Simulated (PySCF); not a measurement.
# CH3CH2CHFCH3: NMR shifts and spin-spin couplings

Wanted: the NMR shifts and spin-spin couplings of CH3CH2CHFCH3 (`CC[C@H](C)F`), by calculation.

The runs use PySCF 2.14.0, with density-fitted response routines of our own; the level of theory stands in each step. All values are computed, except where a source is named. Atoms are numbered from 0 throughout.

**What was measured.**

G. Saielli, R. Bini, A. Bagno, Computational 19F NMR. 2. Organic compounds, RSC Adv. 2014, ESI (exp. from Berger-Braun-Kalinowski 1994 and Everett 1995) reports: ¹⁹F shift of F4 against CFCl3 (phase not stated) -173.2 ppm.

How close the calculation comes is told below.

**1. The molecule as given**

14 atoms, charge 0, multiplicity 1; geometry from: GFN2-xTB.

Bonds of the start (Å): C0–C1 1.52, C1–C2 1.53, C2–C3 1.52, C2–F4 1.39, C0–H5 1.09, C0–H6 1.09, C0–H7 1.09, C1–H8 1.09, C1–H9 1.09, C2–H10 1.10, C3–H11 1.09, C3–H12 1.09, C3–H13 1.09.

**2. Shielding tensors: PBE0/pcSseg-1**

What the job is given:

```
{"job": {"kind": "nmr", "xc": "PBE0", "basis": "pcSseg-1"}, "charge": 0, "multiplicity": 1}
C      1.909768    -0.250400    -0.257243
C      0.626756     0.323063     0.332824
C     -0.618334    -0.290480    -0.302052
C     -1.909710     0.325140     0.215135
F     -0.639422    -1.648458    -0.018697
H      1.983567    -0.016824    -1.317299
H      1.922579    -1.331224    -0.140427
H      2.777729     0.164120     0.249033
H      0.591678     1.402889     0.180018
H      0.598045     0.127217     1.406666
H     -0.566674    -0.224932    -1.397403
H     -1.958577     1.373814    -0.063527
H     -2.765774    -0.195221    -0.207860
H     -1.952309     0.240825     1.298667
```

With the program's defaults for keys left out, this is: GIAO PBE0/pcSseg-1 NMR shielding, non-relativistic, gas phase.

The program printed:

```text
coarse grid: 11016 points
cycle   1  E = -257.2783722359  dE =  2.960e-01  |g| = 5.374e-01  |ddm| = 2.982e+00
cycle   2  E = -257.2542044197  dE =  2.417e-02  |g| = 6.920e-01  |ddm| = 8.466e-01
cycle   3  E = -257.3354235273  dE = -8.122e-02  |g| = 6.850e-02  |ddm| = 4.788e-01
cycle   4  E = -257.3362043445  dE = -7.808e-04  |g| = 2.586e-02  |ddm| = 5.735e-02
cycle   5  E = -257.3363431576  dE = -1.388e-04  |g| = 2.872e-03  |ddm| = 2.064e-02
cycle   6  E = -257.3363445839  dE = -1.426e-06  |g| = 1.034e-03  |ddm| = 2.615e-03
final grid: 104784 points
cycle   7  E = -257.3728374401  dE = -3.660e-05  |g| = 8.806e-03  |ddm| = 2.336e-02
cycle   8  E = -257.3728284072  dE =  9.033e-06  |g| = 1.131e-02  |ddm| = 1.419e-02
cycle   9  E = -257.3728555920  dE = -2.718e-05  |g| = 1.136e-03  |ddm| = 7.733e-03
cycle  10  E = -257.3728557997  dE = -2.076e-07  |g| = 1.709e-04  |ddm| = 8.436e-04
cycle  11  E = -257.3728558042  dE = -4.541e-09  |g| = 3.343e-05  |ddm| = 1.182e-04
cycle  12  E = -257.3728558044  dE = -2.211e-10  |g| = 1.359e-05  |ddm| = 3.555e-05
converged SCF energy = -257.3728558044

GIAO shielding tensors (ppm)
atom      isotropic    diamagn.    paramagn.     s11        s22        s33       span
  0 C      173.799     246.275     -72.476    160.114    173.896    187.387     27.273
  1 C      151.864     249.744     -97.879    141.244    143.402    170.947     29.703
  2 C       92.266     243.465    -151.199     58.532     80.292    137.973     79.441
  3 C      162.314     247.978     -85.664    144.136    155.916    186.889     42.753
  4 F      383.896     475.548     -91.652    365.932    381.995    403.761     37.828
  5 H       30.859      29.759       1.100     26.748     28.561     37.268     10.520
  6 H       30.135      29.637       0.497     25.371     29.510     35.523     10.152
  7 H       30.620      28.584       2.037     25.944     28.023     37.894     11.950
  8 H       30.436      32.204      -1.769     25.390     30.638     35.280      9.890
  9 H       30.150      31.916      -1.766     26.085     30.106     34.260      8.176
 10 H       27.170      31.423      -4.253     25.524     25.998     29.989      4.465
 11 H       30.789      29.860       0.929     26.826     28.781     36.761      9.934
 12 H       29.982      28.639       1.343     26.071     27.529     36.345     10.274
 13 H       30.334      29.901       0.433     26.941     29.038     35.022      8.081
```

Wall time 8.7 s (1 thread, shared host).

Shifts follow as δ = σ(reference) − σ, with reference shieldings (ppm) from runs at the same level and on the same kind of geometry: ¹H TMS 31.72, ¹³C TMS 186.9, ¹⁹F CFCl3 170.9. The references are single molecules in the gas phase, so shifts against H2O, NH3, PH3, H3PO4 or CFCl3 are not on the usual liquid scales and can be off by tens of ppm. Atoms listed in one row are averaged.

```csv
atoms,environment,σ (ppm),δ (ppm),δ scaled to CDCl3,measured
C2,sp3 CH bonded to F,92.3,94.7,90.5,–
C1,sp3 CH2,151.9,35.1,32.3,–
C3,methyl carbon,162.3,24.6,22.1,–
C0,methyl carbon,173.8,13.1,10.9,–
H10,hydrogen on an sp3 CH bonded to F,27.17,4.55,4.39,–
H9,hydrogen on an sp3 CH2,30.15,1.57,1.58,–
"H11, H12, H13",hydrogen on a methyl carbon,30.37,1.35,1.38,–
H8,hydrogen on an sp3 CH2,30.44,1.28,1.31,–
"H5, H6, H7",hydrogen on a methyl carbon,30.54,1.18,1.22,–
F4,fluorine on an sp3 carbon,383.9,-212.9,–,-173.2
```

The scaled column applies a straight-line fit of computed shieldings to shifts measured in CDCl3, and one for carbons that bear F (root-mean-square error 0.16 ppm for H, 1.9 ppm for C).

Measured values: G. Saielli, R. Bini, A. Bagno, Computational 19F NMR. 2. Organic compounds, RSC Adv. 2014, ESI (exp. from Berger-Braun-Kalinowski 1994 and Everett 1995), against CFCl3.

Charges from the same density, by scheme (e):

```csv
atoms,Mulliken,IAO,Hirshfeld,ESP fit
C0,-0.27,-0.42,-0.12,-0.31
C1,-0.27,-0.27,-0.07,0.04
C2,0.09,0.19,0.07,0.45
C3,-0.24,-0.44,-0.13,-0.62
F4,-0.35,-0.34,-0.12,-0.30
```

Mayer bond orders: C0–C1 1.06, C1–C2 1.00, C2–C3 1.05, C2–F4 0.86.

**3. Indirect couplings: B3LYP/pcJ-1**

Settings changed since step 2:

```diff
@@ -1,2 +1,2 @@
-{"job": {"kind": "nmr", "xc": "PBE0", "basis": "pcSseg-1"}, "charge": 0, "multiplicity": 1}
+{"job": {"kind": "j", "xc": "B3LYP", "basis": "pcJ-1"}, "charge": 0, "multiplicity": 1}
 C      1.909768    -0.250400    -0.257243
```

Level: B3LYP/pcJ-1 indirect spin-spin coupling, non-relativistic, gas phase.

The program printed:

```text
coarse grid: 11016 points
cycle   1  E = -257.5971757623  dE =  2.350e-01  |g| = 6.031e-01  |ddm| = 2.655e+00
cycle   2  E = -257.5519411792  dE =  4.523e-02  |g| = 8.235e-01  |ddm| = 9.923e-01
cycle   3  E = -257.6678035728  dE = -1.159e-01  |g| = 8.514e-02  |ddm| = 5.791e-01
cycle   4  E = -257.6688056335  dE = -1.002e-03  |g| = 4.139e-02  |ddm| = 7.363e-02
cycle   5  E = -257.6691416967  dE = -3.361e-04  |g| = 3.958e-03  |ddm| = 2.943e-02
cycle   6  E = -257.6691441654  dE = -2.469e-06  |g| = 1.382e-03  |ddm| = 3.384e-03
final grid: 104784 points
cycle   7  E = -257.7123587753  dE = -1.186e-04  |g| = 8.441e-03  |ddm| = 2.202e-02
cycle   8  E = -257.7123455908  dE =  1.318e-05  |g| = 1.207e-02  |ddm| = 1.292e-02
cycle   9  E = -257.7123733079  dE = -2.772e-05  |g| = 1.037e-03  |ddm| = 7.645e-03
cycle  10  E = -257.7123734443  dE = -1.364e-07  |g| = 5.239e-04  |ddm| = 1.009e-03
cycle  11  E = -257.7123734930  dE = -4.867e-08  |g| = 3.518e-05  |ddm| = 3.285e-04
cycle  12  E = -257.7123734932  dE = -2.314e-10  |g| = 1.633e-05  |ddm| = 3.793e-05
converged SCF energy = -257.7123734932

Indirect spin-spin couplings (Hz)
  i      j    bonds     total        FC       PSO       DSO        SD
  0 C    1 C    1     34.341    34.390    -0.235     0.185         -
  0 C    2 C    2     -1.397    -1.265    -0.161     0.029         -
  0 C    3 C    3      4.047     4.082     0.036    -0.071         -
  0 C    4 F    3      2.167     2.825    -0.597     0.000    -0.061
  0 C    5 H    1    130.922   129.043     1.234     0.646         -
  0 C    6 H    1    135.083   133.346     1.068     0.668         -
  0 C    7 H    1    131.854   129.993     1.254     0.607         -
  0 C    8 H    2     -3.775    -3.769     0.197    -0.203         -
  0 C    9 H    2     -2.601    -2.619     0.194    -0.176         -
  0 C   10 H    3      4.084     4.035    -0.021     0.070         -
  0 C   12 H    4      1.549     1.570     0.305    -0.326         -
  0 C   13 H    4     -0.204    -0.190     0.237    -0.252         -
  1 C    2 C    1     38.727    39.604    -1.147     0.270         -
  1 C    3 C    2      1.903     2.137    -0.244     0.010         -
  1 C    4 F    2     20.286    21.136    -1.684    -0.011     0.844
  1 C    5 H    2     -3.690    -3.722     0.189    -0.157         -
  1 C    6 H    2     -4.532    -4.586     0.180    -0.126         -
  1 C    7 H    2     -3.043    -3.076     0.203    -0.171         -
  1 C    8 H    1    130.569   128.720     0.946     0.902         -
  1 C    9 H    1    134.922   133.186     0.798     0.937         -
  1 C   10 H    2      0.965     1.065    -0.027    -0.072         -
  1 C   11 H    3      0.672     0.690    -0.039     0.021         -
  1 C   12 H    3      9.345     9.397     0.385    -0.436         -
  1 C   13 H    3      3.981     3.999    -0.087     0.069         -
  2 C    3 C    1     38.991    39.736    -0.983     0.238         -
  2 C    4 F    1   -223.751  -272.306    25.174     0.842    22.539
  2 C    5 H    3      2.678     2.738    -0.158     0.098         -
  2 C    6 H    3      2.688     2.745    -0.120     0.063         -
  2 C    7 H    3     11.087    11.123     0.340    -0.375         -
  2 C    8 H    2      1.885     1.903    -0.080     0.063         -
  2 C    9 H    2     -6.528    -6.444    -0.119     0.036         -
  2 C   10 H    1    153.899   153.235    -0.570     1.235         -
  2 C   11 H    2      1.777     1.757     0.030    -0.009         -
  2 C   12 H    2     -5.889    -5.768    -0.070    -0.051         -
  2 C   13 H    2     -6.662    -6.558    -0.073    -0.030         -
  3 C    4 F    2     22.277    24.292    -2.495    -0.070     0.550
  3 C    5 H    4     -0.268    -0.254     0.219    -0.234         -
  3 C    6 H    4     -0.369    -0.336     0.258    -0.291         -
  3 C    7 H    4      0.632     0.637     0.296    -0.301         -
  3 C    8 H    3      1.393     1.392    -0.053     0.054         -
  3 C    9 H    3      2.724     2.756    -0.044     0.012         -
  3 C   10 H    2      1.052     1.195     0.010    -0.154         -
  3 C   11 H    1    129.457   127.551     1.236     0.670         -
  3 C   12 H    1    134.688   132.908     1.101     0.680         -
  3 C   13 H    1    134.274   132.483     1.085     0.706         -
  4 F    6 H    4      1.026     1.125    -1.026     1.085    -0.159
  4 F    7 H    4      0.906     1.058     1.234    -1.235    -0.151
  4 F    8 H    3     35.955    37.319     0.882    -2.054    -0.191
  4 F    9 H    3     12.118    11.042     1.510    -0.002    -0.432
  4 F   10 H    2     56.055    51.610     8.863    -0.823    -3.595
  4 F   11 H    3     49.028    50.432     0.865    -2.086    -0.183
  4 F   12 H    3      8.769     7.992     1.340    -0.113    -0.450
  4 F   13 H    3      7.537     6.839     1.319    -0.279    -0.343
  5 H    6 H    2    -13.064   -13.187     2.660    -2.537         -
  5 H    7 H    2    -13.454   -13.556     2.832    -2.730         -
  5 H    8 H    3      4.436     4.527     0.328    -0.420         -
  5 H    9 H    3     14.775    14.866     2.733    -2.824         -
  5 H   10 H    4     -0.213    -0.281    -1.423     1.491         -
  5 H   12 H    5     -0.199    -0.129     0.913    -0.983         -
  6 H    7 H    2    -13.724   -13.821     2.770    -2.672         -
  6 H    8 H    3     15.943    16.035     2.737    -2.829         -
  6 H    9 H    3      3.785     3.873     0.334    -0.422         -
  6 H   10 H    4     -0.341    -0.242     0.140    -0.239         -
  6 H   12 H    5     -0.196    -0.103     1.045    -1.138         -
  7 H    8 H    3      3.616     3.729     0.476    -0.589         -
  7 H    9 H    3      3.841     3.938     0.258    -0.354         -
  7 H   10 H    4     -0.279    -0.220     1.463    -1.523         -
  7 H   12 H    5      0.290     0.358     1.266    -1.335         -
  8 H    9 H    2    -13.876   -14.058     2.279    -2.097         -
  8 H   10 H    3      1.085     1.136     0.382    -0.434         -
  8 H   11 H    4      0.867     0.834    -1.312     1.346         -
  8 H   12 H    4      0.580     0.660     1.487    -1.567         -
  8 H   13 H    4     -0.272    -0.194     0.186    -0.264         -
  9 H   10 H    3     11.085    11.225     2.660    -2.800         -
  9 H   12 H    4     -0.453    -0.361     1.449    -1.541         -
  9 H   13 H    4     -0.173    -0.241    -1.392     1.460         -
 10 H   11 H    3      1.958     2.024     0.266    -0.332         -
 10 H   12 H    3      4.092     4.181     0.257    -0.346         -
 10 H   13 H    3     13.216    13.363     2.699    -2.847         -
 11 H   12 H    2    -14.042   -14.173     2.810    -2.680         -
 11 H   13 H    2    -13.736   -13.870     2.751    -2.617         -
 12 H   13 H    2    -12.930   -13.058     2.660    -2.532         -
```

It took 24 s on 1 thread, shared host.

A choice of the couplings up to four bonds, sorted by the number of bonds, with means over like pairs; isotopes 13C, 19F, 1H:

```csv
pair,bonds,J (Hz),Fermi contact (Hz),dihedral (°)
C2–F4,1,-223.8,-272.3,–
C2–H10,1,153.9,153.2,–
C1–H9,1,134.9,133.2,–
C3–H11,1,132.8,131.0,–
C0–H5,1,132.6,130.8,–
C1–H8,1,130.6,128.7,–
C2–C3,1,39.0,39.7,–
C1–C2,1,38.7,39.6,–
C0–C1,1,34.3,34.4,–
F4–H10,2,56.1,51.6,–
C3–F4,2,22.3,24.3,–
C1–F4,2,20.3,21.1,–
H8–H9,2,-13.9,-14.1,–
H11–H12,2,-13.6,-13.7,–
H5–H6,2,-13.4,-13.5,–
C2–H9,2,-6.5,-6.4,–
C0–H8,2,-3.8,-3.8,–
C1–H5,2,-3.8,-3.8,–
F4–H8,3,36.0,37.3,-175
F4–H11,3,21.8,21.8,–
F4–H9,3,12.1,11.0,-58
H9–H10,3,11.1,11.2,-173
H5–H8,3,8.0,8.1,–
H5–H9,3,7.5,7.6,–
H10–H11,3,6.4,6.5,–
C2–H5,3,5.5,5.5,–
C1–H11,3,4.7,4.7,–
```

The spin-dipole term was solved for some atoms only; pairs without it lack that part.

Shifts (PBE0/pcSseg-1, unscaled) and these couplings together give the proton spectrum at 500 MHz below.

¹H NMR δ 4.55 (m, 1H), 1.57 (m, 1H), 1.35 (dd, J = 21.8, 6.4 Hz, 3H), 1.28 (m, 1H), 1.18 (t, J = 7.7 Hz, 3H).

**4. Summary of results**

```
                                                              quantity                             value
                                ¹³C shifts against TMS (PBE0/pcSseg-1)        94.7, 35.1, 24.6, 13.1 ppm
¹H shifts against TMS (PBE0/pcSseg-1, means over atoms taken as alike)  4.55, 1.57, 1.35, 1.28, 1.18 ppm
                              ¹⁹F shifts against CFCl3 (PBE0/pcSseg-1)                        -212.9 ppm
                              measured, and computed on the same scale           F4 δ -173.2, -212.9 ppm
                           largest coupling of the table (B3LYP/pcJ-1)          ¹J(C,F) C2–F4, -223.8 Hz
```

What this shows: The most deshielded carbon is C2 (sp3 CH bonded to F), at 94.7 ppm: deshielded by the electronegative neighbour. The most deshielded hydrogen is H10 (hydrogen on an sp3 CH bonded to F), at 4.55 ppm: its carbon carries F, hence the downfield position. At PBE0/pcSseg-1: Shielding is most anisotropic at C2 (span 79 ppm, paramagnetic term -151 ppm). The one measured ¹⁹F shift is missed by -39.7 ppm (computed less measured, unscaled). Vibration, temperature and solvent are missing from the calculation, and it holds one conformer, so part of the miss against the measured shifts is not the functional's. In the run at B3LYP/pcJ-1, the largest coupling of the table is C2–F4, -223.8 Hz, of which the Fermi-contact term gives -272.3 Hz. Couplings across rotatable bonds belong to this one conformer; where others are populated, the observed values are averages.
